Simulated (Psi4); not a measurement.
# C4H8 (isobutene) at BHLYP/6-31G(d) (spherical functions)

What is the energy change on altering one bond length of C4H8 (isobutene) at BHLYP/6-31G* (spherical functions)? Input form: a QCSchema input.

Program for the calculation: Psi4 1.11.

1 further run of the same task is left out (set aside as unsound or not needed).

**The experiment to reproduce.**

From NIST CCCBDB, for the gas: dipole moment 0.5 D.

The results are compared with them further down.

**1. The molecule**

C4H8: 12 atoms, total charge 0, spin state singlet. SMILES: `C=C(C)C`. The coordinates come from a PBE0-D4/def2-TZVP relaxation.

Bond lengths: C1–C2 1.329 Å, C2–C3 1.496 Å, C2–C4 1.496 Å, C1–H5 1.085 Å, C1–H6 1.085 Å, C3–H7 1.095 Å, C3–H8 1.091 Å, C3–H9 1.095 Å, C4–H10 1.095 Å, C4–H11 1.091 Å, C4–H12 1.095 Å. Some angles: C1–C2–C3 122.2°, C1–C2–C4 122.2°, C3–C2–C4 115.7°, C2–C1–H5 121.4°, C2–C1–H6 121.4°, C2–C3–H7 110.8°, C2–C3–H8 111.8°, C2–C3–H9 110.8°, C2–C4–H10 110.8°, C2–C4–H11 111.8°.

**2. Energy and forces at BHLYP/6-31G(d) (spherical functions)**

File c4h8.json:

```json
{
 "schema_name": "qcschema_input",
 "schema_version": 1,
 "molecule": {
  "schema_name": "qcschema_molecule",
  "schema_version": 2,
  "symbols": ["C", "C", "C", "C", "H", "H", "H", "H", "H", "H", "H", "H"],
  "geometry": [-1.08492956, 2.66731063, -0.47411339, -0.15138596, 0.37169023, -0.06610262, 0.1000799, -0.71010239, 2.53297, 0.71639517, -1.2965033, -2.1762653, -1.25757494, 3.43011748, -2.36850714, -1.70850139, 3.85838611, 1.07279752, -0.9763648, -2.46970197, 2.70289417, -0.56538716, 0.60148093, 3.97656958, 2.07233036, -1.18619999, 2.9421713, -0.33701376, -3.07811819, -2.18406987, 0.48055735, -0.39340318, -4.01362711, 2.71183258, -1.79497526, -1.94471715],
  "molecular_charge": 0,
  "molecular_multiplicity": 1,
  "fix_symmetry": "c1"
 },
 "driver": "gradient",
 "model": {
  "method": "bhhlyp",
  "basis": "6-31G*"
 },
 "keywords": {
  "puream": true,
  "e_convergence": 1e-09,
  "d_convergence": 1e-08,
  "scf_type": "pk",
  "dft_radial_points": 99,
  "dft_spherical_points": 590
 }
}
```

On the command line:

```
$ psi4 --qcschema c4h8.json -n 1 --memory 1600MB
```

stdout:

```text
[...]
  Running in c1 symmetry.
[...]
  Nuclear repulsion =  120.176034527962145
[...]
  Multiplicity = 1
[...]
  Nalpha       = 16
  Nbeta        = 16
[...]
    Number of basis functions: 72
[...]
   @RKS iter   1:  -156.90230817937038   -5.28580e-01   8.42312e-03 DIIS/ADIIS
[...]
   @RKS iter  11:  -157.11460998028673   -6.82121e-13   2.05965e-09 DIIS
[...]
    Orbital Energies [Eh]
    ---------------------
    Doubly Occupied:
       1A    -10.591826     2A    -10.574275     3A    -10.574243
       4A    -10.564543     5A     -0.919082     6A     -0.792178
       7A     -0.777010     8A     -0.601302     9A     -0.520830
      10A     -0.512017    11A     -0.497370    12A     -0.447805
      13A     -0.432215    14A     -0.425706    15A     -0.396208
      16A     -0.285786
[...]
  @RKS Final Energy:  -157.11460998028673
   => Energetics <=
    Nuclear Repulsion Energy =            120.1760345279621447
    One-Electron Energy =                -447.5407785830971079
    Two-Electron Energy =                 183.0631141179072756
    DFT Exchange-Correlation Energy =     -12.8129800430590404
    Empirical Dispersion Energy =           0.0000000000000000
    VV10 Nonlocal Energy =                  0.0000000000000000
    Total Energy =                       -157.1146099802867298
[...]
 Multipole Moments:
 ------------------------------------------------------------------------------------
     Multipole            Electronic (a.u.)      Nuclear  (a.u.)        Total (a.u.)
 ------------------------------------------------------------------------------------
 L = 1.  Multiply by 2.5417464519 to convert [e a0] to [Debye]
 Dipole X            :         -0.4631999            0.5349890            0.0717891
 Dipole Y            :          1.1386611           -1.3155160           -0.1768549
 Dipole Z            :         -0.2024199            0.2338355            0.0314156
 Magnitude           :                                                    0.1934380
[...]
  -Total Gradient:
     Atom            X                  Y                   Z
    ------   -----------------  -----------------  -----------------
       1       -0.000271789394     0.000841758565    -0.000141104494
       2        0.002641578089    -0.006604107135     0.001168214586
       3       -0.000697423944     0.002549674423    -0.004664591938
       4       -0.001781796180     0.003575942918     0.003578548871
       5       -0.000081146316     0.000955879685    -0.004267329768
       6       -0.001144090074     0.001949774900     0.003747369980
       7       -0.001635528581    -0.002965103135    -0.000225497174
       8       -0.001191095494     0.002449249734     0.002035837668
       9        0.003274854852    -0.000903673207     0.000165229694
      10       -0.001734940794    -0.002880200847     0.000510417886
      11       -0.000557409026     0.001847239445    -0.002802879087
      12        0.003176839624    -0.000811645531     0.000894930563
[...]
```

Run time: 26 s. Hardware: 1 thread of Intel Xeon Platinum 8375C at 2.90GHz (Ice Lake), shared host; peak memory 0.93 GiB.

**3. The distorted shape: the energy at BHLYP/6-31G(d) (spherical functions)**

File c4h8.json:

```json
{
  "schema_name": "qcschema_input",
  "schema_version": 1,
  "molecule": {
    "schema_name": "qcschema_molecule",
    "schema_version": 2,
    "symbols": ["C", "C", "C", "C", "H", "H", "H", "H", "H", "H", "H", "H"],
    "geometry": [-1.34527146, 3.16778381, 0.15895431, -0.41172786, 0.87216341, 0.56696508, -0.160262, -0.20962921, 3.1660377, 0.71639517, -1.2965033, -2.1762653, -1.51791684, 3.93059065, -1.73543944, -1.96884329, 4.35885929, 1.70586522, -1.2367067, -1.96922879, 3.33596187, -0.82572906, 1.10195411, 4.60963728, 1.81198846, -0.68572681, 3.575239, -0.33701376, -3.07811819, -2.18406987, 0.48055735, -0.39340318, -4.01362711, 2.71183258, -1.79497526, -1.94471715],
    "molecular_charge": 0,
    "molecular_multiplicity": 1,
    "fix_symmetry": "c1"
  },
  "driver": "energy",
  "model": {
    "method": "bhhlyp",
    "basis": "6-31G*"
  },
  "keywords": {
    "puream": true,
    "e_convergence": 1e-09,
    "d_convergence": 1e-08,
    "scf_type": "pk",
    "dft_radial_points": 99,
    "dft_spherical_points": 590,
    "scf_properties": ["LOWDIN_CHARGES", "MAYER_INDICES", "DIPOLE"]
  }
}
```

On the command line:

```
$ psi4 --qcschema c4h8.json -n 1 --memory 1600MB
```

stdout:

```text
[...]
  Running in c1 symmetry.
[...]
  Nuclear repulsion =  112.906156014008047
[...]
  Multiplicity = 1
[...]
  Nalpha       = 16
  Nbeta        = 16
[...]
    Number of basis functions: 72
[...]
   @RKS iter   1:  -156.86955746030958   -9.30918e-01   7.95336e-03 ADIIS/DIIS
[...]
   @RKS iter  11:  -157.05646154812840   -4.32010e-12   4.16817e-09 DIIS
[...]
    Orbital Energies [Eh]
    ---------------------
    Doubly Occupied:
       1A    -10.618470     2A    -10.599572     3A    -10.578305
       4A    -10.570562     5A     -0.891877     6A     -0.781391
       7A     -0.772046     8A     -0.597452     9A     -0.512863
      10A     -0.491427    11A     -0.479829    12A     -0.451675
      13A     -0.451267    14A     -0.425562    15A     -0.344584
      16A     -0.293568
[...]
  @RKS Final Energy:  -157.05646154812840
   => Energetics <=
    Nuclear Repulsion Energy =            112.9061560140080474
    One-Electron Energy =                -433.0396869717714594
    Two-Electron Energy =                 175.8166519696939929
    DFT Exchange-Correlation Energy =     -12.7395825600589685
    Empirical Dispersion Energy =           0.0000000000000000
    VV10 Nonlocal Energy =                  0.0000000000000000
    Total Energy =                       -157.0564615481283965
[...]
 Multipole Moments:
 ------------------------------------------------------------------------------------
     Multipole            Electronic (a.u.)      Nuclear  (a.u.)        Total (a.u.)
 ------------------------------------------------------------------------------------
 L = 1.  Multiply by 2.5417464519 to convert [e a0] to [Debye]
 Dipole X            :         -0.5846534            0.6455674            0.0609140
 Dipole Y            :          1.3736422           -1.5280885           -0.1544463
 Dipole Z            :          0.0851152           -0.0350556            0.0500595
 Magnitude           :                                                    0.1734074
[...]
```

The result, in JSON:

```text
{
 "driver": "energy",
 "model": {
  "method": "bhhlyp",
  "basis": "6-31G*"
 },
 "success": true,
 "return_result": -157.0564615481284,
 "properties": {
  "calcinfo_nbasis": 72,
  "calcinfo_nmo": 72,
  "calcinfo_nalpha": 16,
  "calcinfo_nbeta": 16,
  "calcinfo_natom": 12,
  "nuclear_repulsion_energy": 112.90615601400805,
  "return_energy": -157.0564615481284,
  "scf_one_electron_energy": -433.03968697177146,
  "scf_two_electron_energy": 175.816651969694,
  "scf_xc_energy": -12.739582560058968,
  "scf_dipole_moment": [0.06091402090235465, -0.1544463081706775, 0.050059526436869395],
  "scf_total_energy": -157.0564615481284,
  "scf_iterations": 11
 }
}
```

Run time: 20 s. Hardware: 1 thread of Intel Xeon Platinum 8375C at 2.90GHz (Ice Lake), shared host; peak memory 0.91 GiB.

**4. Outcome**

At BHLYP/6-31G* (spherical functions):

| quantity | value |
| --- | --- |
| first shape: total energy | -157.11461 Eh |
| first shape: dipole moment | 0.49 D |
| first shape: HOMO energy | -7.78 eV |
| first shape: LUMO energy | 2.32 eV |
| first shape: HOMO–LUMO gap | 10.10 eV |
| first shape: largest force on an atom | 0.371 eV/Å |
| distorted shape: total energy | -157.05646 Eh |
| distorted shape: dipole moment | 0.44 D |
| distorted shape: HOMO energy | -7.99 eV |
| distorted shape: LUMO energy | 2.38 eV |
| distorted shape: HOMO–LUMO gap | 10.36 eV |
| energy change with the C2–C4 bond stretched from 1.496 to 1.944 Å | 1.582 eV |

What this shows: With the C2–C4 bond stretched from 1.496 to 1.944 Å the energy rises by 1.58 eV (153 kJ/mol). The first shape isn't relaxed at this level, so the change isn't measured from a minimum. The largest force (first shape) is 0.37 eV/Å: the shape isn't a stationary point for this species at this level. The measured dipole moment is 0.50 D (NIST CCCBDB); the computed value is within 0.01 D.
